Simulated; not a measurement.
# C2H3N (SMILES CC#N): r2SCAN0/def2-TZVP

What is the vertical ionisation energy of C2H3N at r2SCAN0/def2-TZVP? 

The results are computed with an electronic-structure code.

58 further runs of the same task are left out: 1 that didn't finish, 57 set aside as unsound or not needed.

**Experimental background.**

The values are for the free molecule in the gas phase, and each $\pm$ is one standard deviation. The rotational lines were measured on low-pressure vapour in absorption cells [1][2].

For the main isotopologue, the ground-state constant $B_0$ is $9198.899134 \pm 0.000011$ MHz [1] or $9198.899167 \pm 0.000011$ MHz [2]. The two differ by three times the quoted error, which is immaterial for a calculation. The axial constant $A_0$ is 158099 MHz [2].

$B_0$ is averaged over zero-point motion, whereas an optimised geometry gives the equilibrium constant $B_e$. One part of the difference can be read from experiment: exciting the CCN bend $\nu_8$ raises $B$ by $27.530277 \pm 0.000049$ MHz [2]. As this mode is doubly degenerate, its zero-point motion alone lifts $B_0$ by about 28 MHz to first order. The other modes contribute too, so this is not the whole correction.

Isotopic substitution tests the geometry atom by atom. $B_0$ is 9194.349983 MHz for CH$_3$$^{13}$CN, 8933.309412 MHz for $^{13}$CH$_3$CN and 8922.038611 MHz for CH$_3$C$^{15}$N, all to better than 0.0001 MHz [1]. The nitrile carbon lies close to the centre of mass, so replacing it changes $B_0$ by only 4.55 MHz, against 265.59 MHz for the methyl carbon. The asymmetric top CH$_2$DCN has $A_0 = 121074.677 \pm 0.020$, $B_0 = 8759.19794 \pm 0.00023$ and $C_0 = 8608.54255 \pm 0.00024$ MHz, in Watson's S reduction [1].

The $^{14}$N quadrupole coupling $eQq$ along the symmetry axis is $-4.22324 \pm 0.0011$ MHz [1] or $-4.22308 \pm 0.0011$ MHz [2]. The fit in [1] relies on earlier hyperfine data, so the closeness of the two values should not be read as independent confirmation. To compare it with a computed field gradient, a value for the nuclear quadrupole moment must be chosen.

The bend $\nu_8$ lies at $365.024365 \pm 0.000009$ cm$^{-1}$ [2]. Its overtone is split into an $l=0$ level at $716.75042 \pm 0.00013$ cm$^{-1}$ and an $l=2$ level at $739.148225 \pm 0.000056$ cm$^{-1}$ [2]. A harmonic calculation places both at exactly twice the fundamental; the measured levels lie about 13 cm$^{-1}$ below and 9 cm$^{-1}$ above that point, so the splitting of 22.40 cm$^{-1}$ tests only an anharmonic treatment. The CC stretch $\nu_4$ at 920.290 cm$^{-1}$ and the CH$_3$ rock $\nu_7$ at 1041.855 cm$^{-1}$ are quoted from earlier work [2]. These two are anharmonic fundamentals, so computed harmonic frequencies should come out somewhat higher.

Sources

[1] "Rotational spectra of isotopic species of methyl cyanide, CH$_3$CN, in their ground vibrational states up to terahertz frequencies" (2009, arXiv:0910.3111)
[2] "Rotational spectroscopy as a tool to investigate interactions between vibrational polyads in symmetric top molecules: low-lying states $v_8 \le 2$ of methyl cyanide, CH$_3$CN" (2015, arXiv:1502.06867)

The runs below aren't set against these values.

## 1. Starting point

The species is C2H3N (6 atoms), meant as a singlet with charge 0. SMILES: `CC#N`. The coordinates come from a PBE0-D4/def2-TZVP relaxation.

Bond lengths: C1–C2 1.449 Å, C2–N3 1.149 Å, C1–H4 1.091 Å, C1–H5 1.091 Å, C1–H6 1.091 Å. Angles: C1–C2–N3 180.0°, C2–C1–H4 110.1°, C2–C1–H5 110.1°, C2–C1–H6 110.1°, H4–C1–H5 108.8°, H4–C1–H6 108.8°, H5–C1–H6 108.8°.

## 2. A single-point energy at r2SCAN0/def2-TZVP

molecule.yaml

```yaml
crystal:
  periodic: [false, false, false]
  atoms:
    - {symbol: C, position_ang: [-0.280940, 0.335300, -0.214270]}
    - {symbol: C, position_ang: [0.554920, -0.662210, 0.423280]}
    - {symbol: "N", position_ang: [1.217610, -1.453160, 0.928690]}
    - {symbol: H, position_ang: [0.116120, 0.582760, -1.199830]}
    - {symbol: H, position_ang: [-1.297020, -0.044950, -0.329220]}
    - {symbol: H, position_ang: [-0.310690, 1.242250, 0.391350]}
basis:
  gaussian: {orbitals: def2-TZVP}
hamiltonian: {xc: {name: r2SCAN0}}
accuracy: high
output: {orbitals: {seedname: orbitals}}
```

Started as:

```sh
$ dft run molecule.yaml --threads 1 --pin off --max-ram 3480MiB --events-out events.jsonl --progress --plain --runs-dir runs
```

The program printed:

```text
Warning: RAYON_NUM_THREADS=1 ignored (pool sized by the plan → 1); use --threads N
Functional definition: r2SCAN0
  name "r2SCAN0"
  parameter a = 0.25
  parameter k0 = 0.174
  parameter k1 = 0.065
  parameter a1 = 4.9479
  exchange = (1 - a)*r2scan_x(k0 = k0, k1 = k1, a1 = a1) + a*exact_x
  correlation = r2scan_c
1892 factors; integrals over basis functions are off by at most 3.7e-9 eV
mean field evaluation 1: about -3606.4926 eV, gradient 4.7e1 eV
mean field evaluation 2: about -3604.9451 eV, gradient 5.3e1 eV
mean field evaluation 4: about -3611.0658 eV, gradient 1.3e0 eV
mean field evaluation 8: about -3611.0741 eV, gradient 2.1e-2 eV
mean field evaluation 16: about -3611.0741 eV, gradient 1.6e-7 eV
mean field -3611.07407951 eV, -132.7045247480 hartree, gradient 3.4e-8 eV, S^2 0.000000; 0 other end points of the search recorded, 0 dependent functions left out
reference -3611.07408004 eV, -132.7045247675 hartree; 11, 11 occupied and 100, 100 virtual orbitals, 1892 factors
Total energy: -3611.07408004 eV, -132.7045247675 hartree
```

It took 4.8 s on 1 thread of Intel Xeon 6975P-C (Granite Rapids), shared host; peak memory 0.32 GiB.

## 3. The doublet cation, same level

input.yaml

```yaml
crystal:
  periodic: [false, false, false]
  atoms:
    - {symbol: C, position_ang: [-0.280940, 0.335300, -0.214270]}
    - {symbol: C, position_ang: [0.554920, -0.662210, 0.423280]}
    - {symbol: "N", position_ang: [1.217610, -1.453160, 0.928690]}
    - {symbol: H, position_ang: [0.116120, 0.582760, -1.199830]}
    - {symbol: H, position_ang: [-1.297020, -0.044950, -0.329220]}
    - {symbol: H, position_ang: [-0.310690, 1.242250, 0.391350]}
basis:
  gaussian: {orbitals: def2-TZVP}
total_charge: 1
magnetization: {spin_polarized: true, initial_magnetization: 1}
hamiltonian: {xc: {name: r2SCAN0}}
accuracy: high
output: {orbitals: {seedname: orbitals}}
```

Started as:

```sh
$ dft run input.yaml --threads 1 --pin off --max-ram 3480MiB --events-out events.jsonl --progress --plain --runs-dir runs
```

The program printed, shortened:

```text
Warning: RAYON_NUM_THREADS=1 ignored (pool sized by the plan → 1); use --threads N
Functional definition: r2SCAN0
  name "r2SCAN0"
[...]
1892 factors; integrals over basis functions are off by at most 3.7e-9 eV
[...]
mean field -3598.93351782 eV, -132.2583673350 hartree, gradient 1.8e-8 eV, S^2 0.754647; 8 other end points of the search recorded, 0 dependent functions left out
reference -3598.93351935 eV, -132.2583673912 hartree; 11, 10 occupied and 100, 101 virtual orbitals, 1892 factors
Total energy: -3598.93351935 eV, -132.2583673912 hartree
```

Run time: 2.6 min. Hardware: 1 thread of Intel Xeon 6975P-C (Granite Rapids), shared host; peak memory 0.49 GiB.

## 4. Summary of results

At r2SCAN0/def2-TZVP:

| quantity | value |
| --- | --- |
| singlet C2H3N: total energy | -132.70452 Eh |
| singlet C2H3N: HOMO energy | -9.66 eV |
| singlet C2H3N: LUMO energy | 1.14 eV |
| singlet C2H3N: HOMO–LUMO gap | 10.80 eV |
| doublet cation: total energy | -132.25837 Eh |
| doublet cation: HOMO energy (highest over α and β) | -18.15 eV |
| doublet cation: LUMO energy (lowest over α and β) | -14.57 eV |
| doublet cation: ⟨S²⟩ | 0.755 |
| vertical ionisation energy (to the doublet cation) | 12.141 eV |

What this shows: The vertical ionisation energy comes to 12.14 eV (280 kcal/mol). The negative HOMO energy of the first species, 9.66 eV, lies 2.48 eV below that difference.
